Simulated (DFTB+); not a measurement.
DFTB+ input (SCC-DFTB): The folder sk holds the Slater-Koster set scc that CP2K ships.

```
Geometry = xyzFormat {
2

S     -0.00000000    -0.00000000    -0.07935692
H      0.00000000     0.00000000     1.26971067
}
Driver = GeometryOptimization {
  Optimizer = Rational {}
  MaxSteps = 500
  OutputPrefix = "geo_end"
  Convergence { GradElem = 1e-5 }
}
Hamiltonian = DFTB {
  SCC = Yes
  SCCTolerance = 1e-8
  MaxSCCIterations = 300
  Charge = -1
  SlaterKosterFiles = Type2FileNames {
    Prefix = "sk/"
    Separator = ""
    Suffix = ".spl"
    LowerCaseTypeName = Yes
  }
  MaxAngularMomentum {
    H = "s"
    S = "d"
  }
  Filling = Fermi { Temperature [K] = 0 }
}
ParserOptions { ParserVersion = 14 }
```

Output:

```
|===============================================================================
|
|  DFTB+ development version
|
|  Copyright (C) 2006 - 2025  DFTB+ developers group
|
|===============================================================================
|
|  When publishing results obtained with DFTB+, please cite the following
|  reference:
|
|    Recent Developments in DFTB+, a Software Package for Efficient Atomistic
|    Quantum Mechanical Simulations, J. Phys. Chem. A 129, 5373−5390 (2025).
|    [https://doi.org/10.1021/acs.jpca.5c01146]
|
|  You should also cite additional publications crediting the parametrization
|  data you use. Please consult the documentation of the SK-files for the
|  references.
|
|===============================================================================

Reading input file 'dftb_in.hsd'
Parser version: 14

--------------------------------------------------------------------------------
Reading SK-files:
./sk/ss.spl
./sk/sh.spl
./sk/hh.spl
Done.

Processed input in HSD format written to 'dftb_pin.hsd'

Starting initialization...
--------------------------------------------------------------------------------
WARNING!
-> Dipole printed for a charged system : origin dependent quantity
Mode:                        Geometry optimisation relaxation
Self consistent charges:     Yes
SCC-tolerance:                 0.100000E-07
Max. scc iterations:                    300
Shell resolved Hubbard:      No
Spin polarisation:           No
Nr. of up electrons:             4.000000
Nr. of down electrons:           4.000000
Periodic boundaries:         No
Electronic solver:           Relatively robust
Mixer:                       Broyden mixer
Mixing parameter:                  0.200000
Nr. of chrg. vec. in memory:            300
Max. SCC-cycles:                        300
Max. nr. of geometry steps:             500
Electronic temperature:              0.100000E-07 H      0.272114E-06 eV
Initial charges:             Set automatically (system chrg:  -0.100E+01)
Included shells:             S:  s, p, d
                             H:  s
Extra options:
                             Mulliken analysis
Force type                   original

--------------------------------------------------------------------------------

***  Geometry step: 0

 iSCC Total electronic   Diff electronic      SCC error
    1   -0.27833205E+01    0.00000000E+00    0.26401888E+00
    2   -0.27849289E+01   -0.27833205E+01    0.17997067E+00
    3   -0.27863337E+01   -0.16083633E-02    0.79722030E-03
    4   -0.27863337E+01   -0.14048036E-02    0.18347684E-05
    5   -0.27863337E+01   -0.27708692E-07    0.13691270E-10

Total Energy:                       -2.7788075316 H          -75.6152 eV
Extrapolated to 0K:                 -2.7788075316 H          -75.6152 eV
Total Mermin free energy:           -2.7788075316 H          -75.6152 eV
Force related energy:               -2.7788075316 H          -75.6152 eV

>> Charges saved for restart in charges.bin

total energy  -2.7788075E+00 H       energy change -2.7788075E+00 H
gradient norm  1.5090503E-02 H/a0    max. gradient  1.0670597E-02 H/a0
step length    0.0000000E+00 a0      max. step      0.0000000E+00 a0

--------------------------------------------------------------------------------

***  Geometry step: 1

 iSCC Total electronic   Diff electronic      SCC error
    1   -0.27851455E+01    0.00000000E+00    0.76103928E-02
    2   -0.27851469E+01    0.11881837E-02    0.51454981E-02
    3   -0.27851481E+01   -0.14097998E-05    0.53111479E-06
    4   -0.27851481E+01   -0.11870408E-05    0.24593438E-10

Total Energy:                       -2.7789787159 H          -75.6199 eV
Extrapolated to 0K:                 -2.7789787159 H          -75.6199 eV
Total Mermin free energy:           -2.7789787159 H          -75.6199 eV
Force related energy:               -2.7789787159 H          -75.6199 eV

>> Charges saved for restart in charges.bin

total energy  -2.7789787E+00 H       energy change -1.7118427E-04 H
gradient norm  7.6813701E-03 H/a0    max. gradient  5.4315489E-03 H/a0
step length    1.5090503E-02 a0      max. step      1.0670597E-02 a0

--------------------------------------------------------------------------------

***  Geometry step: 2

 iSCC Total electronic   Diff electronic      SCC error
    1   -0.27839309E+01    0.00000000E+00    0.80059814E-02
    2   -0.27839325E+01    0.12172194E-02    0.53844325E-02
    3   -0.27839338E+01   -0.16194667E-05    0.57456562E-06
    4   -0.27839338E+01   -0.13374060E-05    0.26653346E-10

Total Energy:                       -2.7790422606 H          -75.6216 eV
Extrapolated to 0K:                 -2.7790422606 H          -75.6216 eV
Total Mermin free energy:           -2.7790422606 H          -75.6216 eV
Force related energy:               -2.7790422606 H          -75.6216 eV

>> Charges saved for restart in charges.bin

total energy  -2.7790423E+00 H       energy change -6.3544707E-05 H
gradient norm  5.3410854E-04 H/a0    max. gradient  3.7767177E-04 H/a0
step length    1.5641152E-02 a0      max. step      1.1059965E-02 a0

--------------------------------------------------------------------------------

***  Geometry step: 3

 iSCC Total electronic   Diff electronic      SCC error
    1   -0.27838437E+01    0.00000000E+00    0.59986488E-03
    2   -0.27838437E+01    0.90176696E-04    0.40329884E-03
    3   -0.27838437E+01   -0.91147530E-08    0.21857867E-08

Total Energy:                       -2.7790425852 H          -75.6216 eV
Extrapolated to 0K:                 -2.7790425852 H          -75.6216 eV
Total Mermin free energy:           -2.7790425852 H          -75.6216 eV
Force related energy:               -2.7790425852 H          -75.6216 eV

>> Charges saved for restart in charges.bin

total energy  -2.7790426E+00 H       energy change -3.2454047E-07 H
gradient norm  2.1710956E-05 H/a0    max. gradient  1.5351964E-05 H/a0
step length    1.1688479E-03 a0      max. step      8.2650028E-04 a0

--------------------------------------------------------------------------------

***  Geometry step: 4

 iSCC Total electronic   Diff electronic      SCC error
    1   -0.27838420E+01    0.00000000E+00    0.11145976E-04
    2   -0.27838420E+01    0.16739458E-05    0.74935946E-05
    3   -0.27838420E+01   -0.31468161E-11    0.72741813E-12

Total Energy:                       -2.7790425855 H          -75.6216 eV
Extrapolated to 0K:                 -2.7790425855 H          -75.6216 eV
Total Mermin free energy:           -2.7790425855 H          -75.6216 eV
Force related energy:               -2.7790425855 H          -75.6216 eV

>> Charges saved for restart in charges.bin

total energy  -2.7790426E+00 H       energy change -3.6835246E-10 H
gradient norm  1.2221656E-05 H/a0    max. gradient  8.6420160E-06 H/a0
step length    2.1710956E-05 a0      max. step      1.5351964E-05 a0

Geometry converged

 Fermi distribution function

Geometry optimization step: 4

********************************************************************************
 iSCC Total electronic   Diff electronic      SCC error
    3   -0.27838420E+01   -0.31468161E-11    0.72741813E-12
********************************************************************************

 Total charge:    -1.00000000

 Atomic gross charges (e)
 Atom           Charge
    1      -1.01254632
    2       0.01254632

Nr. of electrons (up):      8.00000000
Atom populations (up)
 Atom       Population
    1       7.01254632
    2       0.98745368

l-shell populations (up)
 Atom Sh.   l       Population
    1   1   0       1.88208474
    1   2   1       5.14796981
    1   3   2      -0.01750822
    2   1   0       0.98745368

Orbital populations (up)
 Atom Sh.   l   m       Population  Label
    1   1   0   0       1.88208474  s
    1   2   1  -1       2.00000000  p_y
    1   2   1   0       1.14796981  p_z
    1   2   1   1       2.00000000  p_x
    1   3   2  -2       0.00000000  d_xy
    1   3   2  -1       0.00000000  d_yz
    1   3   2   0      -0.01750822  d_z2
    1   3   2   1       0.00000000  d_xz
    1   3   2   2       0.00000000  d_x2-y2
    2   1   0   0       0.98745368  s

Fermi level:                         0.2312576817 H            6.2928 eV
Band energy:                         0.0279821367 H            0.7614 eV
TS:                                  0.0000000000 H            0.0000 eV
Band free energy (E-TS):             0.0279821367 H            0.7614 eV
Extrapolated E(0K):                  0.0279821367 H            0.7614 eV
Input / Output electrons (q):      8.0000000000      8.0000000000

Energy H0:                          -2.9770120491 H          -81.0086 eV
Energy SCC:                          0.1931700462 H            5.2564 eV
Total Electronic energy:            -2.7838420028 H          -75.7522 eV
Repulsive energy:                    0.0047994173 H            0.1306 eV
Total energy:                       -2.7790425855 H          -75.6216 eV
Extrapolated to 0:                  -2.7790425855 H          -75.6216 eV
Total Mermin free energy:           -2.7790425855 H          -75.6216 eV
Force related energy:               -2.7790425855 H          -75.6216 eV

Non-constrained calculation

SCC converged

Full geometry written in geo_end.{xyz|gen}

Warning: dipole moment is not defined absolutely!
Dipole moment:    0.00000000    0.00000000    0.20508685 au
Dipole moment:    0.00000000    0.00000000    0.52127882 Debye

Geometry converged
```

The dipole moment of an ion depends on the origin.
